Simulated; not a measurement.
## SnS, first-principles data

SnS:
```
CELL_PARAMETERS angstrom
     10.98688     0.00000     0.00000
      0.00000     3.95239     0.00000
      0.00000     0.00000     4.18742
ATOMIC_POSITIONS crystal
  Sn 0.61796 0.25000 0.39017
  Sn 0.38204 0.75000 0.60983
  Sn 0.88204 0.75000 0.89017
  Sn 0.11796 0.25000 0.10983
  S  0.35385 0.25000 0.02627
  S  0.64615 0.75000 0.97373
  S  0.14615 0.75000 0.52627
  S  0.85385 0.25000 0.47373
```

Space group Pnma (No. 62); conventional cell a = 10.9869 Å, b = 3.9524 Å, c = 4.1874 Å, α = 90.00°, β = 90.00°, γ = 90.00°.

Method: LDA in a plane-wave PAW code. Geometry: relaxed at this level of theory. Other levels are named where they apply.

**Cell and energy**

```
Item                                                            Result
-----------------------------------------------------  ---------------
Volume per atom                                               22.73 Å³
Density                                                     5.51 g/cm³
Formation energy from the elements (no fitted shifts)  -48 kJ/mol-atom
```

**Electronic structure**

```
Property                                                                                                                                     Value
----------------------------------------  --------------------------------------------------------------------------------------------------------
Band gap                                                                                                                        0.51 eV (indirect)
Valence-band maximum                      on the Γ–Z line, 86 % of the way from Γ (k = 0.000, 0.000, 0.432 in fractions of the reciprocal vectors)
Conduction-band minimum                                off the standard path, at k = (-0.026, 0.312, 0.000) in fractions of the reciprocal vectors
Smallest direct gap on the standard path                                                                                                   0.62 eV
Electron effective mass                                                                                     0.072, 0.17, 3.1 mₑ (principal values)
Hole effective mass                                                                                          0.13, 0.13, 1.6 mₑ (principal values)
```

**Mechanics**

```
Quantity                                                                                                                                           Value
--------------------------------------------  ----------------------------------------------------------------------------------------------------------
Bulk modulus (Birch–Murnaghan fit)                                                                                                              42.4 GPa
Pressure derivative B′                                                                                                                               6.8
Elastic constants (relaxed ions, GPa)         C11 = 79.4, C22 = 97.5, C33 = 52.1, C12 = 23.5, C13 = 28.0, C23 = 42.4, C44 = 49.6, C55 = 26.8, C66 = 27.5
Mechanical stability                                                                                              stable (all eigenvalues of C positive)
Hill bulk and shear moduli                                                                                                             44.8 and 26.8 GPa
Young's modulus                                                                                                                                 67.1 GPa
Poisson's ratio                                                                                                                                     0.25
Debye temperature from the elastic constants                                                                                                       258 K
```

**Phonons**

```
Quantity                                                             Value
--------------------------------------------------  ----------------------
Highest zone-centre frequency (without LO–TO term)               276 cm^-1
Zone-centre stability                               no imaginary mode at Γ
```

Measured values beside these (the calculation is for a static lattice, so differences also hold thermal and zero-point effects unless the basis says static lattice):

```tsv
quantity	measured	LDA	basis and source
gap (eV)	1.08	0.51 (no spin–orbit coupling)	compiled measured gap; kind and temperature not stated; temperature not stated; as given in Manish Kothakonda, Aaron D. Kaplan, Eric B. Isaacs et al., ACS Materials Au (2022), arXiv:2208.02841
```

Symmetry was held in the LDA relaxation. A crystal of weakly bound layers computed without a dispersion correction: the cell and the soft elastic constants depend strongly on that. The references are the lowest solids computed at this level, not always the standard phases. Spin–orbit coupling is left out wherever it is not named.

Potentials: the earlier of the program's two PAW sets. The files were generated under PBE; for other functionals the program regenerates the frozen cores, and for LDA and PBEsol the local potential too.
